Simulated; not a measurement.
# CH₃AlO: single points with varied inputs

Aim: run CH₃AlO under a spread of inputs, and see what each costs and gives.

Method: the settings change from run to run; program: unnamed code, Gaussian basis.

### 1 The relaxed structure

The geometry comes from an earlier relaxation with PBE0-D4 in a triple-zeta def2 set; it is a stationary point.

SMILES `[CH3][Al]=[O]`, 6 atoms, charge 0, spin multiplicity 1.

Atoms are counted from 1 here; the program's logs count them from 0.

Bond lengths: C1–Al2 1.935 Å, C1–H4 1.092 Å, C1–H5 1.092 Å, C1–H6 1.092 Å, Al2–O3 1.596 Å. Angles: Al2–C1–H4 110.5°, Al2–C1–H5 110.5°, Al2–C1–H6 110.5°, H4–C1–H5 108.4°, H4–C1–H6 108.4°, H5–C1–H6 108.4°, C1–Al2–O3 180.0°.

### 2 r2SCANh/def2-TZVPP

Set apart from the defaults: charge +1, multiplicity 2, atoms shaken by 0.15 Å, D3(BJ) dispersion, high accuracy.

in.yaml reads:

```yaml
crystal:
  periodic: [false, false, false]
  atoms:
    - {symbol: C, position_ang: [-0.368919, 0.541779, -0.184731]}
    - {symbol: Al, position_ang: [0.861710, -0.856391, 0.556563]}
    - {symbol: O, position_ang: [1.566429, -1.972759, 1.190741]}
    - {symbol: H, position_ang: [0.186438, 1.540735, -0.097857]}
    - {symbol: H, position_ang: [-1.229701, 0.612746, 0.187209]}
    - {symbol: H, position_ang: [-0.414881, 0.214565, -1.621249]}
basis:
  gaussian: {orbitals: def2-TZVPP}
total_charge: 1
magnetization: {spin_polarized: true, initial_magnetization: 1}
hamiltonian: {xc: {name: r2SCANh}, dispersion: d3bj}
accuracy: high
```

On the command line:

```console
$ dft run in.yaml --threads 2 --pin off --events-out ev --progress --plain --max-ram 32768MiB --backend cpu
```

The program printed:

```text
Warning: the engine holds no damping parameters fitted to this dispersion correction and functional, so the run takes those fitted to r2scanh beside the three-body term, which d3bj leaves out (hamiltonian.dispersion, under Limitations)
Functional definition: r2SCANh
  name "r2SCANh"
  cite "Bursch, Neugebauer, Ehlert & Grimme, J. Chem. Phys. 156, 134105 (2022) doi:10.1063/5.0086040"
  cite "Furness, Kaplan, Ning, Perdew & Sun, J. Phys. Chem. Lett. 11, 8208 (2020) doi:10.1021/acs.jpclett.0c02405"
  cite "Furness, Kaplan, Ning, Perdew & Sun, J. Phys. Chem. Lett. 11, 9248 (2020) doi:10.1021/acs.jpclett.0c03077"
  parent r2scan
  parameter a = 0.1
  parameter k0 = 0.174
  parameter k1 = 0.065
  parameter a1 = 4.9479
  exchange = (1 - a)*r2scan_x(k0 = k0, k1 = k1, a1 = a1) + a*exact_x
  correlation = r2scan_c
2401 factors; integrals over basis functions are off by at most 5.7e-9 eV
mean field evaluation 1: about -9687.9007 eV, gradient 8.4e1 eV
mean field evaluation 2: about -9475.1485 eV, gradient 1.4e2 eV
mean field evaluation 4: about -9709.2221 eV, gradient 3.1e1 eV
mean field evaluation 8: about -9716.1987 eV, gradient 6.7e-1 eV
mean field evaluation 16: about -9716.2288 eV, gradient 4.3e-2 eV
mean field evaluation 32: about -9716.2313 eV, gradient 1.0e-2 eV
mean field evaluation 64: about -9716.2288 eV, gradient 7.6e-2 eV
mean field -9716.23123267 eV, -357.0649119025 hartree, gradient 6.3e-8 eV, S^2 0.756968; 5 other end points of the search recorded, 0 dependent functions left out
reference -9716.23123587 eV, -357.0649120201 hartree; 15, 14 occupied and 131, 132 virtual orbitals, 2401 factors
Total energy: -9716.25831478 eV, -357.0659071517 hartree
```

It took 54 s on 2 threads of AMD EPYC 7R13, shared host; peak memory 0.8 GiB.

⟨S²⟩ 0.757.

### 3 wPBEh/def2-SVP

Set apart from the defaults: charge +1, multiplicity 2, finite nuclei, a point charge of -1.00 e beside it, the search for lower states set to full.

in.yaml reads:

```yaml
crystal:
  periodic: [false, false, false]
  atoms:
    - {symbol: C, position_ang: [-0.412544, 0.498190, -0.315372]}
    - {symbol: Al, position_ang: [0.696663, -0.841355, 0.532489]}
    - {symbol: O, position_ang: [1.611684, -1.946263, 1.232051]}
    - {symbol: H, position_ang: [0.065186, 1.479067, -0.263906]}
    - {symbol: H, position_ang: [-1.383563, 0.560921, 0.180794]}
    - {symbol: H, position_ang: [-0.577417, 0.249449, -1.366054]}
basis:
  gaussian: {orbitals: def2-SVP, nuclear_model: gaussian, point_charges: [{charge: -1.00, position_ang: [6.144, 0.658, -0.277]}]}
total_charge: 1
magnetization: {spin_polarized: true, initial_magnetization: 1}
hamiltonian: {xc: {name: wPBEh}}
scf: {lower_state_search: full}
output: {forces: true}
```

Launched as before.

The program printed:

```text
Functional definition: wPBEh
  name "wPBEh"
  cite "Heyd, Scuseria & Ernzerhof, J. Chem. Phys. 118, 8207 (2003) doi:10.1063/1.1564060"
  cite "Krukau, Vydrov, Izmaylov & Scuseria, J. Chem. Phys. 125, 224106 (2006) doi:10.1063/1.2404663"
  cite "Heyd & Scuseria, J. Chem. Phys. 120, 7274 (2004) doi:10.1063/1.1668634"
  cite "Ernzerhof & Perdew, J. Chem. Phys. 109, 3313 (1998) doi:10.1063/1.476928"
  cite "Perdew, Burke & Ernzerhof, Phys. Rev. Lett. 77, 3865 (1996) doi:10.1103/PhysRevLett.77.3865"
  parent pbe
  parameter a = 0.25
  parameter omega = 0.11/bohr
  exchange = wpbe_x - a*pbe_x_sr(omega) + a*exact_x_sr(omega)
  correlation = pbe_c
590 factors; integrals over basis functions are off by at most 1.1e-3 eV
64 factors; integrals over basis functions are off by at most 8.0e-7 eV
mean field evaluation 1: about -9685.4945 eV, gradient 7.3e1 eV
mean field evaluation 2: about -9685.6248 eV, gradient 7.3e1 eV
mean field evaluation 4: about -9695.1079 eV, gradient 4.9e1 eV
mean field evaluation 8: about -9712.1193 eV, gradient 9.2e-1 eV
mean field evaluation 16: about -9712.1539 eV, gradient 7.3e-3 eV
mean field evaluation 32: about -9712.1539 eV, gradient 1.9e-5 eV
mean field evaluation 64: about -9638.9795 eV, gradient 6.5e1 eV
mean field evaluation 96: about -9712.0564 eV, gradient 9.1e-1 eV
mean field evaluation 128: about -9711.2873 eV, gradient 2.0e-1 eV
mean field evaluation 160: about -9712.1538 eV, gradient 4.6e-3 eV
mean field -9712.15385778 eV, -356.9150711390 hartree, gradient 1.5e-7 eV, S^2 0.752540; 7 other end points of the search recorded, 0 dependent functions left out
the calculation of the forces begins
reference -9712.15389223 eV, -356.9150724053 hartree; 15, 14 occupied and 46, 47 virtual orbitals, 590 factors
Total energy: -9712.15389223 eV, -356.9150724053 hartree
Atom 0 at    -0.412544     0.498190    -0.315372 Å, force     0.129482    -0.470470     0.277337 eV/Å
Atom 1 at     0.696663    -0.841355     0.532489 Å, force    -2.443955     4.020508    -2.529368 eV/Å
Atom 2 at     1.611684    -1.946263     1.232051 Å, force     2.655515    -3.492332     2.207773 eV/Å
Atom 3 at     0.065186     1.479067    -0.263906 Å, force     0.327697     0.243553     0.101500 eV/Å
Atom 4 at    -1.383563     0.560921     0.180794 Å, force    -0.272003    -0.033884     0.206160 eV/Å
Atom 5 at    -0.577417     0.249449    -1.366054 Å, force     0.043804    -0.181372    -0.308165 eV/Å
Dipole moment:    -0.149175     0.298754    -0.186056 e Å
```

Run time: 9.5 s. Hardware: 2 threads of AMD EPYC 7R13, shared host.

Largest force 5.342 eV/Å, ⟨S²⟩ 0.753.

### 4 HF/cc-pVTZ-DK

This run has multiplicity 3, restricted open-shell orbitals, atoms shaken by 0.03 Å, the search for lower states set to light.

in.yaml reads:

```yaml
crystal:
  periodic: [false, false, false]
  atoms:
    - {symbol: C, position_ang: [-0.430084, 0.484778, -0.320978]}
    - {symbol: Al, position_ang: [0.676310, -0.849322, 0.474227]}
    - {symbol: O, position_ang: [1.605086, -1.967331, 1.232091]}
    - {symbol: H, position_ang: [0.084397, 1.495042, -0.265222]}
    - {symbol: H, position_ang: [-1.417996, 0.550566, 0.124782]}
    - {symbol: H, position_ang: [-0.535028, 0.271664, -1.410331]}
basis:
  gaussian: {orbitals: cc-pVTZ-DK}
magnetization: {spin_polarized: false, initial_magnetization: 2}
hamiltonian: {xc: {name: HF}}
scf: {lower_state_search: light}
```

The command is unchanged.

The program printed:

```text
Functional definition: HF
  name "HF"
  cite "Fock, Z. Phys. 61, 126 (1930) doi:10.1007/BF01340294"
  parent pbe
  exchange = exact_x
  correlation = 0
956 factors; their error is unknown
mean field evaluation 1: about -9700.8718 eV, gradient 4.7e1 eV
mean field evaluation 2: about -9687.0368 eV, gradient 8.5e1 eV
mean field evaluation 4: about -9707.2202 eV, gradient 7.5e0 eV
mean field evaluation 8: about -9708.7332 eV, gradient 3.2e0 eV
mean field evaluation 16: about -9700.8718 eV, gradient 4.7e1 eV
mean field evaluation 32: about -9710.3393 eV, gradient 2.7e-5 eV
mean field evaluation 64: about -9710.2897 eV, gradient 3.0e-1 eV
mean field evaluation 96: about -9710.3235 eV, gradient 4.8e-2 eV
mean field evaluation 128: about -9710.2957 eV, gradient 4.9e-1 eV
mean field evaluation 160: about -9710.1841 eV, gradient 1.5e0 eV
mean field evaluation 192: about -9708.8823 eV, gradient 6.4e0 eV
mean field evaluation 224: about -9705.6171 eV, gradient 1.4e1 eV
mean field evaluation 256: about -9708.8624 eV, gradient 8.5e0 eV
mean field evaluation 288: about -9709.1534 eV, gradient 2.9e0 eV
mean field evaluation 320: about -9708.8629 eV, gradient 3.9e-1 eV
mean field evaluation 352: about -9703.5111 eV, gradient 2.5e0 eV
mean field evaluation 384: about -9708.8603 eV, gradient 2.9e-1 eV
mean field evaluation 416: about -9709.1150 eV, gradient 1.1e-4 eV
mean field -9710.33931528 eV, -356.8483879321 hartree, gradient 2.2e-6 eV, S^2 2.000000; 4 other end points of the search recorded, 0 dependent functions left out
reference -9710.33931528 eV, -356.8483879321 hartree; 16, 14 occupied and 120, 122 virtual orbitals, 956 factors
Total energy: -9710.33931528 eV, -356.8483879321 hartree
Relativity: scalar
```

It took 22 s on 2 threads of AMD EPYC 7R13, shared host.

### 5 PBE0-DH/def2-TZVPP

Options: multiplicity 3.

in.yaml reads:

```yaml
crystal:
  periodic: [false, false, false]
  atoms:
    - {symbol: C, position_ang: [-0.412544, 0.498190, -0.315372]}
    - {symbol: Al, position_ang: [0.696663, -0.841355, 0.532489]}
    - {symbol: O, position_ang: [1.611684, -1.946263, 1.232051]}
    - {symbol: H, position_ang: [0.065186, 1.479067, -0.263906]}
    - {symbol: H, position_ang: [-1.383563, 0.560921, 0.180794]}
    - {symbol: H, position_ang: [-0.577417, 0.249449, -1.366054]}
basis:
  gaussian: {orbitals: def2-TZVPP}
magnetization: {spin_polarized: true, initial_magnetization: 2}
hamiltonian: {xc: {name: PBE0-DH}}
output: {forces: true}
```

Same command.

The program printed:

```text
Functional definition: PBE0-DH
  name "PBE0-DH"
  cite "Brémond & Adamo, J. Chem. Phys. 135, 024106 (2011) doi:10.1063/1.3604569"
  cite "Perdew, Burke & Ernzerhof, Phys. Rev. Lett. 77, 3865 (1996) doi:10.1103/PhysRevLett.77.3865"
  parameter a = 1/2
  parameter c = 1/8
  exchange = (1 - a)*pbe_x + a*exact_x
  correlation = (1 - c)*pbe_c + c*(mp2_os + mp2_ss)
869 factors; integrals over basis functions are off by at most 1.1e-3 eV
mean field evaluation 1: about -9713.2229 eV, gradient 3.5e1 eV
mean field evaluation 2: about -9713.2775 eV, gradient 3.5e1 eV
mean field evaluation 4: about -9718.5029 eV, gradient 1.8e0 eV
mean field evaluation 8: about -9718.5300 eV, gradient 2.3e-1 eV
mean field evaluation 16: about -9718.5305 eV, gradient 3.3e-3 eV
mean field evaluation 32: about -9718.5305 eV, gradient 1.8e-5 eV
mean field evaluation 64: about -9718.4340 eV, gradient 5.4e0 eV
mean field evaluation 96: about -9718.5305 eV, gradient 8.3e-2 eV
mean field evaluation 128: about -9718.5302 eV, gradient 1.0e-1 eV
mean field -9718.53050637 eV, -357.1494086525 hartree, gradient 1.8e-10 eV, S^2 2.005685; 6 other end points of the search recorded, 0 dependent functions left out
7 core orbitals not correlated: weight in the atoms' cores, before any rotation towards them, 1.000 or more for the frozen orbitals, at most 0.000 for the correlated occupied ones
reference -9718.53052712 eV, -357.1494094150 hartree; 9, 7 occupied and 130, 132 virtual orbitals, 869 factors
second order -14.17298718 eV of doubles, -0.00000000 eV of singles
the calculation of the forces begins
Total energy: -9720.30215051 eV, -357.2145153740 hartree
Atom 0 at    -0.412544     0.498190    -0.315372 Å, force    -0.445004     0.518521    -0.340909 eV/Å
Atom 1 at     0.696663    -0.841355     0.532489 Å, force    -2.712735     3.262911    -2.074210 eV/Å
Atom 2 at     1.611684    -1.946263     1.232051 Å, force     3.125690    -3.766791     2.389821 eV/Å
Atom 3 at     0.065186     1.479067    -0.263906 Å, force     0.027712     0.016844     0.012965 eV/Å
Atom 4 at    -1.383563     0.560921     0.180794 Å, force    -0.009303    -0.010911     0.026985 eV/Å
Atom 5 at    -0.577417     0.249449    -1.366054 Å, force     0.013640    -0.020575    -0.014652 eV/Å
Dipole moment:    -0.185144     0.226016    -0.141571 e Å
```

Wall time 96 s (2 threads of AMD EPYC 7R13, shared host); peak memory 0.82 GiB.

Largest force 5.447 eV/Å, dipole 1.56 D, ⟨S²⟩ 2.006.

[end of part 1 of 2]
